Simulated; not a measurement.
**SiO2 (singlet): PBE, r2SCAN, B97M-V, PBE0, B3LYP, wB97M-V, B2PLYP over vertical spin and charge gaps and displaced geometries, cc-pVDZ**

How well do these functionals follow the top wave-function level for SiO2 (singlet) over vertical spin and charge gaps and displaced geometries?

Computed with an electronic-structure code, Gaussian basis. Level: cc-pVDZ, all electrons in the functionals, frozen cores in the correlation of double hybrids and RPA.

Plan: PBE, r2SCAN, B97M-V, PBE0, B3LYP, wB97M-V, B2PLYP, at charge 0, singlet; charge 0, triplet; charge 1, doublet; displaced geometry v1; displaced geometry v2 (not every functional at every point).

29 further runs of the same task are left out: 11 for a known fault of the program, 9 that didn't finish, 9 set aside as unsound or not needed.

### Step 1. What is computed

The geometry is a PBE0/def2-TZVP stationary point (not a proven minimum).

3 atoms, charge 0, spin multiplicity 1.

Atoms are counted from 1 here; the program's logs count them from 0.

Bond lengths: Si1–O2 1.506 Å, Si1–O3 1.506 Å. Angles: O2–Si1–O3 180.0°.

No dispersion term is added; B97M-V, wB97M-V hold VV10 nonlocal correlation. B3LYP takes the VWN-RPA correlation.

The geometry shown and the zero of energy belong to the point charge 0, singlet. The yardstick, RCCSD(T), and other wave-function levels (R restricted, U unrestricted, valence and pair active spaces) come from earlier runs.

### Step 2. PBE, charge 0, singlet

File in.yaml:

```yaml
crystal:
  periodic: [false, false, false]
  atoms:
    - {symbol: Si, position_ang: [0.000000, 0.000000, 0.000000]}
    - {symbol: O, position_ang: [0.000000, 0.000000, -1.506000]}
    - {symbol: O, position_ang: [0.000000, 0.000000, 1.506000]}
basis:
  gaussian: {orbitals: cc-pVDZ}
hamiltonian: {xc: {name: PBE}}
output: {orbitals: {seedname: orbitals}}
```

Run with:

```
dft run in.yaml --threads 1 --pin off --events-out ev --progress --plain --max-ram 2393MiB
```

Log:

```text
Functional definition: PBE
  name "PBE"
  cite "Perdew, Burke & Ernzerhof, Phys. Rev. Lett. 77, 3865 (1996) doi:10.1103/PhysRevLett.77.3865"
  parent pbe
  parameter kappa = 0.804
  parameter beta = 0.06672455060314922
  exchange = pbe_x(kappa = kappa, mu = beta*pi^2/3)
  correlation = pbe_c(beta = beta)
508 factors; their error is unknown
mean field evaluation 1: about -11948.5716 eV, gradient 8.7e1 eV
mean field evaluation 2: about -11867.4878 eV, gradient 2.0e2 eV
mean field evaluation 4: about -11963.0708 eV, gradient 6.2e0 eV
mean field evaluation 8: about -11963.1295 eV, gradient 7.3e-2 eV
mean field -11963.12946723 eV, -439.6368990203 hartree, gradient 7.1e-6 eV, S^2 0.000000; 0 other end points of the search recorded, 0 dependent functions left out
reference -11963.12949172 eV, -439.6368999204 hartree; 15, 15 occupied and 31, 31 virtual orbitals, 508 factors
Total energy: -11963.12949172 eV, -439.6368999204 hartree
```

It took 0.45 s on 1 thread of Arm Neoverse V2, shared host.

### Step 3. PBE, charge 0, triplet

Changes to in.yaml since step 2:

```diff
@@ -8,2 +8,3 @@
   gaussian: {orbitals: cc-pVDZ}
+magnetization: {spin_polarized: true, initial_magnetization: 2}
 hamiltonian: {xc: {name: PBE}}
```

The command is unchanged.

Log (excerpt; [...] marks lines left out):

```text
Functional definition: PBE
  name "PBE"
  cite "Perdew, Burke & Ernzerhof, Phys. Rev. Lett. 77, 3865 (1996) doi:10.1103/PhysRevLett.77.3865"
  parent pbe
[...]
508 factors; their error is unknown
[...]
mean field -11959.26428893 eV, -439.4948563379 hartree, gradient 1.6e-5 eV, S^2 2.004389; 5 other end points of the search recorded, 0 dependent functions left out
reference -11959.26431286 eV, -439.4948572170 hartree; 16, 14 occupied and 30, 32 virtual orbitals, 508 factors
Total energy: -11959.26431286 eV, -439.4948572170 hartree
```

Run time: 2.3 s. Hardware: 1 thread of Arm Neoverse V2, shared host.

From the report: ⟨S²⟩ of the determinant 2.004 (pure triplet: 2.00).

From charge 0, singlet: +89.1 kcal/mol.

### Step 4. PBE, charge 1, doublet

Changes to in.yaml since step 3:

```diff
@@ -8,3 +8,4 @@
   gaussian: {orbitals: cc-pVDZ}
-magnetization: {spin_polarized: true, initial_magnetization: 2}
+total_charge: 1
+magnetization: {spin_polarized: true, initial_magnetization: 1}
 hamiltonian: {xc: {name: PBE}}
```

Launched as before.

Log (excerpt; [...] marks lines left out):

```text
Functional definition: PBE
  name "PBE"
  cite "Perdew, Burke & Ernzerhof, Phys. Rev. Lett. 77, 3865 (1996) doi:10.1103/PhysRevLett.77.3865"
  parent pbe
[...]
508 factors; their error is unknown
[...]
mean field -11951.03590280 eV, -439.1924687248 hartree, gradient 9.5e-6 eV, S^2 0.763721; 5 other end points of the search recorded, 0 dependent functions left out
reference -11951.03592666 eV, -439.1924696015 hartree; 15, 14 occupied and 31, 32 virtual orbitals, 508 factors
Total energy: -11951.03592666 eV, -439.1924696015 hartree
```

Run time: 2.1 s. Hardware: 1 thread of Arm Neoverse V2, shared host.

From the report: ⟨S²⟩ of the determinant 0.764 (pure doublet: 0.75).

From charge 0, singlet: +278.9 kcal/mol.

### Step 5. PBE, displaced geometry v1

File in.yaml:

```yaml
crystal:
  periodic: [false, false, false]
  atoms:
    - {symbol: Si, position_ang: [-0.015433, -0.009008, 0.021640]}
    - {symbol: O, position_ang: [-0.016266, -0.025151, -1.495513]}
    - {symbol: O, position_ang: [0.031698, 0.034159, 1.473873]}
basis:
  gaussian: {orbitals: cc-pVDZ}
hamiltonian: {xc: {name: PBE}}
output: {orbitals: {seedname: orbitals}}
```

The command is unchanged.

Log (excerpt; [...] marks lines left out):

```text
Functional definition: PBE
  name "PBE"
  cite "Perdew, Burke & Ernzerhof, Phys. Rev. Lett. 77, 3865 (1996) doi:10.1103/PhysRevLett.77.3865"
  parent pbe
[...]
508 factors; their error is unknown
[...]
mean field -11962.90528275 eV, -439.6286603928 hartree, gradient 8.9e-5 eV, S^2 0.000000; 0 other end points of the search recorded, 0 dependent functions left out
reference -11962.90530726 eV, -439.6286612935 hartree; 15, 15 occupied and 31, 31 virtual orbitals, 508 factors
Total energy: -11962.90530726 eV, -439.6286612935 hartree
```

It took 0.42 s on 1 thread of Arm Neoverse V2, shared host.

From charge 0, singlet: +5.2 kcal/mol.

### Step 6. PBE, displaced geometry v2

File in.yaml:

```yaml
crystal:
  periodic: [false, false, false]
  atoms:
    - {symbol: Si, position_ang: [0.084376, 0.005225, -0.005002]}
    - {symbol: O, position_ang: [-0.080498, 0.013599, -1.499409]}
    - {symbol: O, position_ang: [-0.003878, -0.018825, 1.504411]}
basis:
  gaussian: {orbitals: cc-pVDZ}
hamiltonian: {xc: {name: PBE}}
output: {orbitals: {seedname: orbitals}}
```

Same command.

Log (excerpt; [...] marks lines left out):

```text
Functional definition: PBE
  name "PBE"
  cite "Perdew, Burke & Ernzerhof, Phys. Rev. Lett. 77, 3865 (1996) doi:10.1103/PhysRevLett.77.3865"
  parent pbe
[...]
508 factors; their error is unknown
[...]
mean field -11963.10162906 eV, -439.6358759864 hartree, gradient 1.3e-5 eV, S^2 0.000000; 0 other end points of the search recorded, 0 dependent functions left out
reference -11963.10165289 eV, -439.6358768622 hartree; 15, 15 occupied and 31, 31 virtual orbitals, 508 factors
Total energy: -11963.10165289 eV, -439.6358768622 hartree
```

Run time: 0.48 s. Hardware: 1 thread of Arm Neoverse V2, shared host.

From charge 0, singlet: +0.6 kcal/mol.

### Step 7. r2SCAN, charge 0, singlet

File in.yaml:

```yaml
crystal:
  periodic: [false, false, false]
  atoms:
    - {symbol: Si, position_ang: [0.000000, 0.000000, 0.000000]}
    - {symbol: O, position_ang: [0.000000, 0.000000, -1.506000]}
    - {symbol: O, position_ang: [0.000000, 0.000000, 1.506000]}
basis:
  gaussian: {orbitals: cc-pVDZ}
hamiltonian: {xc: {name: r2SCAN}}
```

Same command.

Log (excerpt; [...] marks lines left out):

```text
Functional definition: r2SCAN
  name "r2SCAN"
  cite "Furness, Kaplan, Ning, Perdew & Sun, J. Phys. Chem. Lett. 11, 8208 (2020) doi:10.1021/acs.jpclett.0c02405"
  cite "Furness, Kaplan, Ning, Perdew & Sun, J. Phys. Chem. Lett. 11, 9248 (2020) doi:10.1021/acs.jpclett.0c03077"
  parent r2scan
[...]
508 factors; their error is unknown
[...]
mean field -11968.52214503 eV, -439.8350762743 hartree, gradient 5.6e-5 eV, S^2 0.000000; 0 other end points of the search recorded, 0 dependent functions left out
reference -11968.52215191 eV, -439.8350765271 hartree; 15, 15 occupied and 31, 31 virtual orbitals, 508 factors
Total energy: -11968.52215191 eV, -439.8350765271 hartree
```

It took 1.1 s on 1 thread of Arm Neoverse V2, shared host.

### Step 8. r2SCAN, charge 0, triplet

Changes to in.yaml since step 7:

```diff
@@ -8,2 +8,3 @@
   gaussian: {orbitals: cc-pVDZ}
+magnetization: {spin_polarized: true, initial_magnetization: 2}
 hamiltonian: {xc: {name: r2SCAN}}
```

Launched as before.

Log (excerpt; [...] marks lines left out):

```text
Functional definition: r2SCAN
  name "r2SCAN"
  cite "Furness, Kaplan, Ning, Perdew & Sun, J. Phys. Chem. Lett. 11, 8208 (2020) doi:10.1021/acs.jpclett.0c02405"
  cite "Furness, Kaplan, Ning, Perdew & Sun, J. Phys. Chem. Lett. 11, 9248 (2020) doi:10.1021/acs.jpclett.0c03077"
  parent r2scan
[...]
508 factors; their error is unknown
[...]
mean field -11964.59703703 eV, -439.6908312158 hartree, gradient 6.0e-5 eV, S^2 2.013185; 6 other end points of the search recorded, 0 dependent functions left out
reference -11964.59704479 eV, -439.6908315010 hartree; 16, 14 occupied and 30, 32 virtual orbitals, 508 factors
Total energy: -11964.59704479 eV, -439.6908315010 hartree
```

Run time: 9 s. Hardware: 1 thread of Arm Neoverse V2, shared host.

From the report: ⟨S²⟩ of the determinant 2.013 (pure triplet: 2.00).

From charge 0, singlet: +90.5 kcal/mol.

### Step 9. r2SCAN, charge 1, doublet

Changes to in.yaml since step 8:

```diff
@@ -8,3 +8,4 @@
   gaussian: {orbitals: cc-pVDZ}
-magnetization: {spin_polarized: true, initial_magnetization: 2}
+total_charge: 1
+magnetization: {spin_polarized: true, initial_magnetization: 1}
 hamiltonian: {xc: {name: r2SCAN}}
```

The command is unchanged.

Log (excerpt; [...] marks lines left out):

```text
Functional definition: r2SCAN
  name "r2SCAN"
  cite "Furness, Kaplan, Ning, Perdew & Sun, J. Phys. Chem. Lett. 11, 8208 (2020) doi:10.1021/acs.jpclett.0c02405"
  cite "Furness, Kaplan, Ning, Perdew & Sun, J. Phys. Chem. Lett. 11, 9248 (2020) doi:10.1021/acs.jpclett.0c03077"
  parent r2scan
[...]
508 factors; their error is unknown
[...]
mean field -11956.28530682 eV, -439.3853807643 hartree, gradient 5.6e-5 eV, S^2 0.788326; 5 other end points of the search recorded, 0 dependent functions left out
reference -11956.28531533 eV, -439.3853810771 hartree; 15, 14 occupied and 31, 32 virtual orbitals, 508 factors
Total energy: -11956.28531533 eV, -439.3853810771 hartree
```

Wall time 8 s (1 thread of Arm Neoverse V2, shared host).

From the report: ⟨S²⟩ of the determinant 0.788 (pure doublet: 0.75).

From charge 0, singlet: +282.2 kcal/mol.

### Step 10. r2SCAN, displaced geometry v1

File in.yaml:

```yaml
crystal:
  periodic: [false, false, false]
  atoms:
    - {symbol: Si, position_ang: [-0.015433, -0.009008, 0.021640]}
    - {symbol: O, position_ang: [-0.016266, -0.025151, -1.495513]}
    - {symbol: O, position_ang: [0.031698, 0.034159, 1.473873]}
basis:
  gaussian: {orbitals: cc-pVDZ}
hamiltonian: {xc: {name: r2SCAN}}
output: {forces: true}
```

Same command.

Log (excerpt; [...] marks lines left out):

```text
Functional definition: r2SCAN
  name "r2SCAN"
  cite "Furness, Kaplan, Ning, Perdew & Sun, J. Phys. Chem. Lett. 11, 8208 (2020) doi:10.1021/acs.jpclett.0c02405"
  cite "Furness, Kaplan, Ning, Perdew & Sun, J. Phys. Chem. Lett. 11, 9248 (2020) doi:10.1021/acs.jpclett.0c03077"
  parent r2scan
[...]
508 factors; their error is unknown
[...]
reference -11968.33139942 eV, -439.8280665025 hartree; 15, 15 occupied and 31, 31 virtual orbitals, 508 factors
Total energy: -11968.33139942 eV, -439.8280665025 hartree
Atom 0 at    -0.015433    -0.009008     0.021640 Å, force    -0.074998    -0.092372    -4.607481 eV/Å
Atom 1 at    -0.016266    -0.025151    -1.495513 Å, force    -0.059427    -0.050214    -1.422331 eV/Å
Atom 2 at     0.031698     0.034159     1.473873 Å, force     0.134425     0.142586     6.029812 eV/Å
Dipole moment:    -0.022871    -0.013354     0.031694 e Å
```

Wall time 1.3 s (1 thread of Arm Neoverse V2, shared host).

From charge 0, singlet: +4.4 kcal/mol.

### Step 11. r2SCAN, displaced geometry v2

File in.yaml:

```yaml
crystal:
  periodic: [false, false, false]
  atoms:
    - {symbol: Si, position_ang: [0.084376, 0.005225, -0.005002]}
    - {symbol: O, position_ang: [-0.080498, 0.013599, -1.499409]}
    - {symbol: O, position_ang: [-0.003878, -0.018825, 1.504411]}
basis:
  gaussian: {orbitals: cc-pVDZ}
hamiltonian: {xc: {name: r2SCAN}}
```

Launched as before.

Log (excerpt; [...] marks lines left out):

```text
Functional definition: r2SCAN
  name "r2SCAN"
  cite "Furness, Kaplan, Ning, Perdew & Sun, J. Phys. Chem. Lett. 11, 8208 (2020) doi:10.1021/acs.jpclett.0c02405"
  cite "Furness, Kaplan, Ning, Perdew & Sun, J. Phys. Chem. Lett. 11, 9248 (2020) doi:10.1021/acs.jpclett.0c03077"
  parent r2scan
[...]
508 factors; their error is unknown
[...]
mean field -11968.49040338 eV, -439.8339097900 hartree, gradient 1.1e-5 eV, S^2 0.000000; 0 other end points of the search recorded, 0 dependent functions left out
reference -11968.49041035 eV, -439.8339100461 hartree; 15, 15 occupied and 31, 31 virtual orbitals, 508 factors
Total energy: -11968.49041035 eV, -439.8339100461 hartree
```

Wall time 1.1 s (1 thread of Arm Neoverse V2, shared host).

From charge 0, singlet: +0.7 kcal/mol.

### Step 12. B97M-V, charge 0, singlet

File in.yaml:

```yaml
crystal:
  periodic: [false, false, false]
  atoms:
    - {symbol: Si, position_ang: [0.000000, 0.000000, 0.000000]}
    - {symbol: O, position_ang: [0.000000, 0.000000, -1.506000]}
    - {symbol: O, position_ang: [0.000000, 0.000000, 1.506000]}
basis:
  gaussian: {orbitals: cc-pVDZ}
hamiltonian: {xc: {name: B97M-V}}
```

The command is unchanged.

Log (excerpt; [...] marks lines left out):

```text
Functional definition: B97M-V
  name "B97M-V"
  cite "Mardirossian & Head-Gordon, J. Chem. Phys. 142, 074111 (2015) doi:10.1063/1.4907719"
  cite "Becke, J. Chem. Phys. 107, 8554 (1997) doi:10.1063/1.475007"
  cite "Vydrov & Van Voorhis, J. Chem. Phys. 133, 244103 (2010) doi:10.1063/1.3521275"
  # Of w^i u^j: cxij and so on, Table III.
[...]
  gx(w, u) = cx00 + cx01*u + cx02*u^2 + (cx10 + cx11*u)*w
[...]
  gos(w, u) = cos00 + cos01*u + cos03*u^3 + cos10*w + cos32*w^3*u^2
[...]
      + integral(e_c_pw_mod_opposite_spin*gos(b97_w_opposite, b97_u_opposite)) + vv10(b, c)
508 factors; their error is unknown
[...]
mean field -11967.84698989 eV, -439.8102647804 hartree, gradient 4.9e-6 eV, S^2 0.000000; 0 other end points of the search recorded, 0 dependent functions left out
reference -11967.84702617 eV, -439.8102661137 hartree; 15, 15 occupied and 31, 31 virtual orbitals, 508 factors
Total energy: -11967.84702617 eV, -439.8102661137 hartree
```

Wall time 2 s (1 thread of Arm Neoverse V2, shared host).

### Step 13. B97M-V, displaced geometry v2

File in.yaml:

```yaml
crystal:
  periodic: [false, false, false]
  atoms:
    - {symbol: Si, position_ang: [0.084376, 0.005225, -0.005002]}
    - {symbol: O, position_ang: [-0.080498, 0.013599, -1.499409]}
    - {symbol: O, position_ang: [-0.003878, -0.018825, 1.504411]}
basis:
  gaussian: {orbitals: cc-pVDZ}
hamiltonian: {xc: {name: B97M-V}}
```

Launched as before.

Log (excerpt; [...] marks lines left out):

```text
Functional definition: B97M-V
  name "B97M-V"
  cite "Mardirossian & Head-Gordon, J. Chem. Phys. 142, 074111 (2015) doi:10.1063/1.4907719"
  cite "Becke, J. Chem. Phys. 107, 8554 (1997) doi:10.1063/1.475007"
  cite "Vydrov & Van Voorhis, J. Chem. Phys. 133, 244103 (2010) doi:10.1063/1.3521275"
  # Of w^i u^j: cxij and so on, Table III.
[...]
  gx(w, u) = cx00 + cx01*u + cx02*u^2 + (cx10 + cx11*u)*w
[...]
  gos(w, u) = cos00 + cos01*u + cos03*u^3 + cos10*w + cos32*w^3*u^2
[...]
      + integral(e_c_pw_mod_opposite_spin*gos(b97_w_opposite, b97_u_opposite)) + vv10(b, c)
508 factors; their error is unknown
[...]
mean field -11967.81294336 eV, -439.8090135934 hartree, gradient 3.4e-5 eV, S^2 0.000000; 0 other end points of the search recorded, 0 dependent functions left out
reference -11967.81297933 eV, -439.8090149155 hartree; 15, 15 occupied and 31, 31 virtual orbitals, 508 factors
Total energy: -11967.81297933 eV, -439.8090149155 hartree
```

Run time: 1.7 s. Hardware: 1 thread of Arm Neoverse V2, shared host.

From charge 0, singlet: +0.8 kcal/mol.

### Step 14. PBE0, charge 0, singlet

File in.yaml:

```yaml
crystal:
  periodic: [false, false, false]
  atoms:
    - {symbol: Si, position_ang: [0.000000, 0.000000, 0.000000]}
    - {symbol: O, position_ang: [0.000000, 0.000000, -1.506000]}
    - {symbol: O, position_ang: [0.000000, 0.000000, 1.506000]}
basis:
  gaussian: {orbitals: cc-pVDZ}
hamiltonian: {xc: {name: PBE0}}
output: {orbitals: {seedname: orbitals}}
```

The command is unchanged.

Log (excerpt; [...] marks lines left out):

```text
Functional definition: PBE0
  name "PBE0"
  cite "Adamo & Barone, J. Chem. Phys. 110, 6158 (1999) doi:10.1063/1.478522"
  cite "Perdew, Burke & Ernzerhof, Phys. Rev. Lett. 77, 3865 (1996) doi:10.1103/PhysRevLett.77.3865"
  parent pbe
[...]
443 factors; integrals over basis functions are off by at most 3.9e-4 eV
[...]
mean field -11963.31592353 eV, -439.6437511629 hartree, gradient 3.1e-6 eV, S^2 0.000000; 0 other end points of the search recorded, 0 dependent functions left out
reference -11963.31594262 eV, -439.6437518644 hartree; 15, 15 occupied and 31, 31 virtual orbitals, 443 factors
Total energy: -11963.31594262 eV, -439.6437518644 hartree
```

Run time: 0.54 s. Hardware: 1 thread of Arm Neoverse V2, shared host.

### Step 15. PBE0, charge 0, triplet

Changes to in.yaml since step 14:

```diff
@@ -8,2 +8,3 @@
   gaussian: {orbitals: cc-pVDZ}
+magnetization: {spin_polarized: true, initial_magnetization: 2}
 hamiltonian: {xc: {name: PBE0}}
```

The command is unchanged.

Log (excerpt; [...] marks lines left out):

```text
Functional definition: PBE0
  name "PBE0"
  cite "Adamo & Barone, J. Chem. Phys. 110, 6158 (1999) doi:10.1063/1.478522"
  cite "Perdew, Burke & Ernzerhof, Phys. Rev. Lett. 77, 3865 (1996) doi:10.1103/PhysRevLett.77.3865"
  parent pbe
[...]
443 factors; integrals over basis functions are off by at most 3.9e-4 eV
[...]
mean field -11959.31945739 eV, -439.4968837410 hartree, gradient 2.0e-5 eV, S^2 2.025394; 2 other end points of the search recorded, 0 dependent functions left out
reference -11959.31947564 eV, -439.4968844119 hartree; 16, 14 occupied and 30, 32 virtual orbitals, 443 factors
Total energy: -11959.31947564 eV, -439.4968844119 hartree
```

Wall time 1.4 s (1 thread of Arm Neoverse V2, shared host).

From the report: ⟨S²⟩ of the determinant 2.025 (pure triplet: 2.00).

From charge 0, singlet: +92.2 kcal/mol.

### Step 16. PBE0, charge 1, doublet

Changes to in.yaml since step 15:

```diff
@@ -8,3 +8,4 @@
   gaussian: {orbitals: cc-pVDZ}
-magnetization: {spin_polarized: true, initial_magnetization: 2}
+total_charge: 1
+magnetization: {spin_polarized: true, initial_magnetization: 1}
 hamiltonian: {xc: {name: PBE0}}
```

The command is unchanged.

Log (excerpt; [...] marks lines left out):

```text
Functional definition: PBE0
  name "PBE0"
  cite "Adamo & Barone, J. Chem. Phys. 110, 6158 (1999) doi:10.1063/1.478522"
  cite "Perdew, Burke & Ernzerhof, Phys. Rev. Lett. 77, 3865 (1996) doi:10.1103/PhysRevLett.77.3865"
  parent pbe
[...]
439 factors; integrals over basis functions are off by at most 3.9e-4 eV
[...]
mean field -11950.99503167 eV, -439.1909667387 hartree, gradient 6.0e-5 eV, S^2 0.801916; 2 other end points of the search recorded, 0 dependent functions left out
reference -11950.99504993 eV, -439.1909674095 hartree; 15, 14 occupied and 31, 32 virtual orbitals, 439 factors
Total energy: -11950.99504993 eV, -439.1909674095 hartree
```

Wall time 1.4 s (1 thread of Arm Neoverse V2, shared host).

From the report: ⟨S²⟩ of the determinant 0.802 (pure doublet: 0.75).

From charge 0, singlet: +284.1 kcal/mol.

### Step 17. PBE0, displaced geometry v1

File in.yaml:

```yaml
crystal:
  periodic: [false, false, false]
  atoms:
    - {symbol: Si, position_ang: [-0.015433, -0.009008, 0.021640]}
    - {symbol: O, position_ang: [-0.016266, -0.025151, -1.495513]}
    - {symbol: O, position_ang: [0.031698, 0.034159, 1.473873]}
basis:
  gaussian: {orbitals: cc-pVDZ}
hamiltonian: {xc: {name: PBE0}}
output: {forces: true, orbitals: {seedname: orbitals}}
```

Same command.

Log (excerpt; [...] marks lines left out):

```text
Functional definition: PBE0
  name "PBE0"
  cite "Adamo & Barone, J. Chem. Phys. 110, 6158 (1999) doi:10.1063/1.478522"
  cite "Perdew, Burke & Ernzerhof, Phys. Rev. Lett. 77, 3865 (1996) doi:10.1103/PhysRevLett.77.3865"
  parent pbe
[...]
443 factors; integrals over basis functions are off by at most 4.2e-4 eV
[...]
reference -11963.14050310 eV, -439.6373045812 hartree; 15, 15 occupied and 31, 31 virtual orbitals, 443 factors
Total energy: -11963.14050310 eV, -439.6373045812 hartree
Atom 0 at    -0.015433    -0.009008     0.021640 Å, force    -0.055394    -0.080302    -4.574053 eV/Å
Atom 1 at    -0.016266    -0.025151    -1.495513 Å, force    -0.062918    -0.048749    -1.077784 eV/Å
Atom 2 at     0.031698     0.034159     1.473873 Å, force     0.118313     0.129051     5.651838 eV/Å
Dipole moment:    -0.024421    -0.014262     0.033463 e Å
```

Run time: 0.69 s. Hardware: 1 thread of Arm Neoverse V2, shared host.

From charge 0, singlet: +4.0 kcal/mol.

(Part 1 of 3 ends here.)
